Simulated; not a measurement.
# HO+ (singlet): trial inputs and their diagnosis at distance O1–H2 = 1.133 Å

3 inputs are run for HO+ (singlet) as typed; the log has to tell whether the result can be used and what must change.

Computed with an electronic-structure code, Gaussian basis. Level: the settings change from run to run.

## Step 1: What is computed

The geometry derives from a PBE0/def2-TZVP stationary point (not a proven minimum). One bond is set to the value named and the two fragments are kept rigid.

2 atoms, charge 1, spin multiplicity 1.

Atoms are counted from 1 here; the program's logs count them from 0.

Bond lengths: O1–H2 1.133 Å.

As a file:

```xyz
2
charge 1, multiplicity 1
O     0.0000    0.0000    0.0000
H     0.0000    0.0000    1.1330
```

## Step 2: Attempt 1

File in.yaml:

```yaml
crystal:
  periodic: [false, false, false]
  atoms:
    - {symbol: O, position_ang: [0.000000, 0.000000, 0.000000]}
    - {symbol: H, position_ang: [0.000000, 0.000000, 1.133000]}
basis:
  gaussian: {orbitals: cc-pVDZ}
total_charge: 1
correlation: {method: fic_mrcisd_q, electrons: outside_noble_gas, active_space: {window: {electrons: 3, orbitals: 2}}}
```

Command:

```bash
$ dft run in.yaml --threads 1 --pin off --events-out ev --progress --plain --max-ram 2393MiB
```

The program printed:

```text
Functional definition: HF
  name "HF"
  cite "Fock, Z. Phys. 61, 126 (1930) doi:10.1007/BF01340294"
  parent pbe
  exchange = exact_x
  correlation = 0
175 factors; integrals over basis functions are off by at most 1.1e-3 eV
mean field evaluation 1: about -2035.8334 eV, gradient 1.7e1 eV
mean field evaluation 2: about -2035.8331 eV, gradient 1.7e1 eV
mean field evaluation 4: about -2036.4388 eV, gradient 6.9e-1 eV
mean field evaluation 8: about -2036.4407 eV, gradient 1.5e-4 eV
mean field evaluation 16: about -2036.4407 eV, gradient 7.6e-5 eV
mean field -2036.44065962 eV, -74.8378138920 hartree, gradient 1.9e-6 eV, S^2 0.000000; 2 other end points of the search recorded, 0 dependent functions left out; unrestricted orbitals would lower it
reference -2036.44065962 eV, -74.8378138920 hartree; 4, 4 occupied and 15, 15 virtual orbitals, 175 factors
Error: 3 electrons in 2 orbitals form no window around the highest filled level of the reference
```

Wall time 0.12 s (1 thread of Intel Xeon at 2.50GHz, shared host).

What is wrong: The run stopped with an error. The active window can't be built from these electrons and orbitals. To mend it, choose counts that fit the spin, the electrons and the basis.

## Step 3: Attempt 2

File in.yaml:

```yaml
crystal:
  periodic: [false, false, false]
  atoms:
    - {symbol: O, position_ang: [0.000000, 0.000000, 0.000000]}
    - {symbol: H, position_ang: [0.000000, 0.000000, 1.133000]}
basis:
  gaussian: {orbitals: def2-SVP}
total_charge: 1
magnetization: {spin_polarized: false}
correlation: {method: sc_nevpt2, electrons: outside_noble_gas}
output: {forces: true}
```

Same command.

The program printed:

```text
Error: this correlation method needs an active space: name one as the reference
```

It took 0.03 s on 1 thread of Intel Xeon at 2.50GHz, shared host.

What is wrong: The run was refused. This method needs an active space and has none. To mend it, add an active_space block.

## Step 4: Attempt 3

File in.yaml:

```yaml
crystal:
  periodic: [false, false, false]
  atoms:
    - {symbol: O, position_ang: [0.000000, 0.000000, 0.000000]}
    - {symbol: H, position_ang: [0.000000, 0.000000, 1.133000]}
basis:
  gaussian: {orbitals: cc-pVTZ}
total_charge: 1
hamiltonian: {xc: pbe0}
correlation: {active_space: {window: {electrons: 2, orbitals: 2}}}
```

Launched as before.

The program printed:

```text
Error: invalid value for `correlation.active_space`: it starts from restricted Hartree–Fock orbitals; set hamiltonian.xc: hf without magnetization.spin_polarized
```

Wall time 0.03 s (1 thread of Intel Xeon at 2.50GHz, shared host).

What is wrong: The run was refused. An active space is asked on a functional's orbitals. To mend it, start from Hartree-Fock.

## Step 5: How the runs ended

```csv
attempt,level,ended,cause,time
1,"MRCISD+Q(3,2)/cc-pVDZ",stopped by an error,the active window can't be built from these electrons and orbitals,0.12 s
2,'sc_nevpt2'/def2-SVP,refused,this method needs an active space and has none,0.03 s
3,"CASSCF(2,2)/cc-pVTZ",refused,an active space is asked on a functional's orbitals,0.03 s
```

1 stopped by an error, 2 refused.
